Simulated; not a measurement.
According to the unnamed program at the PBEsol level (PAW), Co in the hcp (Mg type) structure (P6_3/mmc) relaxes to a = 2.456 Å, c = 3.968 Å. Co has 12 nearest neighbours from 2.44 Å (anticuboctahedral).

Electronic character: metallic (no gap). The magnetic state found is ferromagnetic. The net moment is 1.56 μB per atom.

Measured, for comparison: V (Å³/atom) 10.96 [static lattice; 0 K; as given in K. Lejaeghere, V. Van Speybroeck, G. Van Oost et al., Critical reviews in solid state and materials sciences (2013), arXiv:1204.2733] against 10.36. The calculation is for a static lattice.

The cell was relaxed with PBEsol under the symmetry of its start. The final state is ferromagnetic, chosen from 5 collinear starts compared on coarse meshes (ties went to the first, and starts can fall back to one state), not a proven ground state. Textbook magnetic order: ferromagnetic. Axis ratios of metals converge slowly with the k-mesh, so a and c are less sure than the volume.

Potentials: the earlier of the program's two PAW sets. The files were generated under PBE; for other functionals the program regenerates the frozen cores, and for LDA and PBEsol the local potential too.
